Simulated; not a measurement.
# CHAlP (sextet): correlated methods under varied settings, part 2 of 2

Gaussian basis; the settings change from run to run. The steps go on from the part before.

## 7. CCSDT on ROHF/6-31G

The input, in.yaml:

```yaml
crystal:
  periodic: [false, false, false]
  atoms:
    - {symbol: C, position_ang: [0.000000, 0.039970, 2.541179]}
    - {symbol: Al, position_ang: [0.000000, -0.007874, 0.644798]}
    - {symbol: P, position_ang: [0.000000, -0.053217, -1.505512]}
    - {symbol: H, position_ang: [0.000000, 1.369829, -1.277445]}
basis:
  gaussian: {orbitals: 6-31G}
magnetization: {spin_polarized: false, initial_magnetization: 5}
correlation: {method: ccsdt, electrons: outside_noble_gas}
scf: {lower_state_search: full}
output: {forces: true}
```

Run with:

```console
$ dft run in.yaml --threads 1 --pin off --events-out ev --progress --plain --max-ram 2393MiB
```

The log of the run:

```text
Functional definition: HF
  name "HF"
  cite "Fock, Z. Phys. 61, 126 (1930) doi:10.1007/BF01340294"
  parent pbe
  exchange = exact_x
  correlation = 0
771 factors; integrals over basis functions are off by at most 9.9e-8 eV
mean field evaluation 1: about -16890.0567 eV, gradient 9.9e0 eV
mean field evaluation 2: about -16890.0624 eV, gradient 9.9e0 eV
mean field evaluation 4: about -16891.6754 eV, gradient 2.9e0 eV
mean field evaluation 8: about -16891.8955 eV, gradient 4.2e-1 eV
mean field evaluation 16: about -16891.9599 eV, gradient 1.2e-3 eV
mean field evaluation 32: about -16891.9510 eV, gradient 2.4e-1 eV
mean field evaluation 64: about -16891.4877 eV, gradient 1.1e-4 eV
mean field evaluation 96: about -16891.9597 eV, gradient 5.7e-2 eV
mean field evaluation 128: about -16891.4890 eV, gradient 1.9e-1 eV
mean field evaluation 160: about -16841.7441 eV, gradient 1.2e2 eV
mean field evaluation 192: about -16842.8444 eV, gradient 1.0e2 eV
mean field evaluation 224: about -16828.8236 eV, gradient 2.1e2 eV
mean field evaluation 256: about -16891.9599 eV, gradient 9.2e-6 eV
mean field evaluation 288: about -16891.9598 eV, gradient 8.6e-2 eV
mean field evaluation 320: about -16891.8521 eV, gradient 1.0e0 eV
mean field evaluation 352: about -16891.6680 eV, gradient 4.0e-1 eV
mean field evaluation 384: about -16891.9599 eV, gradient 2.6e-4 eV
mean field evaluation 416: about -16885.1279 eV, gradient 3.7e0 eV
mean field evaluation 448: about -16889.2958 eV, gradient 1.7e-2 eV
mean field evaluation 480: about -16887.0290 eV, gradient 5.1e-1 eV
mean field evaluation 512: about -16890.8901 eV, gradient 5.5e0 eV
mean field evaluation 544: about -16890.1213 eV, gradient 1.2e0 eV
mean field evaluation 576: about -16886.8889 eV, gradient 4.5e-2 eV
mean field evaluation 608: about -16884.6920 eV, gradient 9.3e0 eV
mean field evaluation 640: about -16888.8285 eV, gradient 3.6e0 eV
mean field evaluation 672: about -16891.9531 eV, gradient 3.7e-1 eV
mean field evaluation 704: about -16891.5253 eV, gradient 7.2e-4 eV
mean field evaluation 736: about -16889.2958 eV, gradient 8.1e-3 eV
mean field -16891.95992689 eV, -620.7680775317 hartree, gradient 1.4e-6 eV, S^2 8.750000; 22 other end points of the search recorded, 0 dependent functions left out
mean field evaluation 768: about -16892.0216 eV, gradient 3.5e-1 eV
mean field evaluation 800: about -16891.5851 eV, gradient 3.4e-1 eV
mean field evaluation 832: about -16891.5829 eV, gradient 3.3e-4 eV
determinant -16891.95992689 eV, -620.7680775317 hartree, with singles and doubles -16895.45604285 eV, -620.8965574235 hartree
determinant -16891.52534754 eV, -620.7521070351 hartree, with singles and doubles -16894.89263218 eV, -620.8758524631 hartree
determinant -16891.48765867 eV, -620.7507219947 hartree, with singles and doubles -16894.82945596 eV, -620.8735307799 hartree
determinant -16890.23339165 eV, -620.7046285318 hartree, with singles and doubles -16893.70825378 eV, -620.8323273598 hartree
determinant -16889.56103595 eV, -620.6799199156 hartree, with singles and doubles -16893.00793463 eV, -620.8065911056 hartree
determinant -16889.29581018 eV, -620.6701730482 hartree, with singles and doubles -16892.60094642 eV, -620.7916345647 hartree
determinant -16888.98780773 eV, -620.6588541669 hartree, with singles and doubles -16892.54403570 eV, -620.7895431342 hartree
11 core orbitals not correlated: weight in the atoms' cores, before any rotation towards them, 1.000 or more for the frozen orbitals, at most 0.000 for the correlated occupied ones
reference -16891.95992689 eV, -620.7680775317 hartree; 9, 4 occupied and 17, 22 virtual orbitals, 771 factors
second order -2.54159032 eV of doubles, -0.06387076 eV of singles
cycle   1  -3.12360258 eV  change   -5.2e-1 eV  update   8.5e-2
cycle   2  -3.43439832 eV  change   -3.1e-1 eV  update   4.7e-2
cycle   3  -3.52630747 eV  change   -9.2e-2 eV  update   3.4e-2
cycle   4  -3.56735458 eV  change   -4.1e-2 eV  update   2.8e-2
cycle   5  -3.59864158 eV  change   -3.1e-2 eV  update   2.3e-2
cycle   6  -3.64319590 eV  change   -4.5e-2 eV  update   1.9e-2
cycle   7  -3.66534691 eV  change   -2.2e-2 eV  update   1.2e-2
cycle   8  -3.67421019 eV  change   -8.9e-3 eV  update   7.0e-3
cycle   9  -3.67462758 eV  change   -4.2e-4 eV  update   3.9e-3
cycle  10  -3.67274796 eV  change    1.9e-3 eV  update   2.1e-3
cycle  11  -3.67331937 eV  change   -5.7e-4 eV  update   1.2e-3
cycle  12  -3.67337143 eV  change   -5.2e-5 eV  update   6.7e-4
cycle  13  -3.67351114 eV  change   -1.4e-4 eV  update   3.4e-4
cycle  14  -3.67369645 eV  change   -1.9e-4 eV  update   1.9e-4
cycle  15  -3.67362467 eV  change    7.2e-5 eV  update   9.8e-5
cycle  16  -3.67363550 eV  change   -1.1e-5 eV  update   6.1e-5
cycle  17  -3.67364607 eV  change   -1.1e-5 eV  update   3.4e-5
cycle  18  -3.67367612 eV  change   -3.0e-5 eV  update   2.0e-5
cycle  19  -3.67369726 eV  change   -2.1e-5 eV  update   1.2e-5
cycle  20  -3.67369921 eV  change   -2.0e-6 eV  update   7.5e-6
cycle  21  -3.67369435 eV  change    4.9e-6 eV  update   4.5e-6
cycle  22  -3.67369124 eV  change    3.1e-6 eV  update   2.4e-6
cycle  23  -3.67368987 eV  change    1.4e-6 eV  update   1.3e-6
cycle  24  -3.67368947 eV  change    4.1e-7 eV  update   9.3e-7
cycle  25  -3.67369006 eV  change   -6.0e-7 eV  update   6.0e-7
cycle  26  -3.67369015 eV  change   -8.4e-8 eV  update   3.5e-7
cycle  27  -3.67369031 eV  change   -1.6e-7 eV  update   2.2e-7
cycle  28  -3.67369032 eV  change   -1.9e-8 eV  update   1.5e-7
cycle  29  -3.67369036 eV  change   -3.3e-8 eV  update   9.4e-8
cycle  30  -3.67369037 eV  change   -1.6e-8 eV  update   6.2e-8
the calculation of the forces begins
Total energy: -16895.63361727 eV, -620.9030831628 hartree
Atom 0 at     0.000000     0.039970     2.541179 Å, force     0.000000    -0.385505     1.865792 eV/Å
Atom 1 at     0.000000    -0.007874     0.644798 Å, force    -0.000000     0.703954     3.427281 eV/Å
Atom 2 at     0.000000    -0.053217    -1.505512 Å, force     0.000000    -1.062602    -5.148416 eV/Å
Atom 3 at     0.000000     1.369829    -1.277445 Å, force    -0.000000     0.744153    -0.144658 eV/Å
Dipole moment:     0.000000    -0.082235    -0.004798 e Å
```

Wall time 63 s (1 thread of Arm Neoverse V1, shared host); peak memory 0.46 GiB.

From the report: correlation -3.6737 eV; T1 0.103; largest double amplitude 0.08.

## 8. All runs side by side

Where basis and cores are those of an earlier UCCSDT(Q)/cc-pVDZ run (-16901.6960 eV), and the state is the same kind, the miss against it is given.

| level | correlated | functions | energy (eV) | from UCCSDT(Q) (meV) | time |
| --- | --- | --- | --- | --- | --- |
| CCSD on UHF/STO-3G | outside noble gas | 24 | -16698.5860 |  | 0.27 s |
| MP2 on ROHF/cc-pVDZ | outside noble gas | 55 | -16900.1066 | 1589.4 | 5 s |
| MP2 on ROHF/def2-SVP (relativity set) | outside noble gas | 55 | -16925.1612 |  | 4.8 s |
| BCCD(T) on ROHF/cc-pVDZ (relativity set) | valence | 55 | -16932.6073 |  | 21 s |
| BCCD(T) on ROHF/cc-pVDZ | outside noble gas | 55 | -16901.6258 | 70.2 | 60 s |
| CCSDT on ROHF/6-31G | outside noble gas | 37 | -16895.6336 |  | 63 s |

## 9. Results

This closing draws on all 2 parts.

| quantity | value |
| --- | --- |
| runs | 6 |
| quickest | CCSD on UHF/STO-3G, 0.27 s |
| slowest | CCSDT on ROHF/6-31G, 63 s |

What this shows: Total energies in different bases, with other cores or another treatment of relativity can't be set against each other. CCSDT on ROHF/6-31G took 232 times as long as CCSD on UHF/STO-3G; the jobs differ in more than the method. Among the correlated runs with a miss given, it spans +70 to +1589 meV.
